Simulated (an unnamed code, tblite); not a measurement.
## Ladder of methods for the band gap of chalcopyrite ZnSiP2

Reference value: 2.1 eV (measured, temperature not stated, not corrected to a static lattice, single crystal, optical, our sources range from 2.07 to 2.30; as tabulated in Martinez et al. (2015), arXiv:1506.05371).

```csv
level (code),value (eV),cell (Å³/atom)
GFN1-xTB (tblite),1.87,20.96
LDA (unnamed code),1.13 (direct),19.01
BLYP (unnamed code),?,20.27
PBE (unnamed code),1.36 (direct),19.34
PBE-D3(BJ) (unnamed code),?,18.66
r²SCAN+rVV10 (unnamed code),1.49 (direct),18.77
HSE06 (unnamed code),2.01 (direct),19.09
```

**Question.** Some entries are withheld; supply them.

**Answer.** 
- BLYP (unnamed code), value (eV): 1.63
- PBE-D3(BJ) (unnamed code), value (eV): 1.27 (direct)

Differences against the reference: GFN1-xTB -0.23 eV, LDA -0.97 eV, BLYP -0.47 eV, PBE -0.74 eV, PBE-D3(BJ) -0.83 eV, r²SCAN+rVV10 -0.61 eV, HSE06 -0.09 eV.

Leaving aside GFN1-xTB (doubt noted below): Closest of the ranked levels: HSE06 (-0.09 eV). Among them LDA (-0.97 eV) misses by most.

Semilocal Kohn–Sham gaps run low as a rule, and all computed gaps are for a static lattice, while measured ones hold electron–phonon shifts unless said otherwise.  GFN1-xTB: the gap is read on the k mesh or supercell of the run alone and can be too large. GFN1-xTB: the method was fitted mainly to molecules. Values are at the level's own equilibrium cell; LDA at the measured cell (atoms relaxed with PBEsol). Cutoffs and k meshes differ between the levels. The unnamed code's density-functional and Hartree–Fock values are scalar-relativistic unless marked +SOC, with PAW data made under PBE.

Differences are worked out from the printed values.
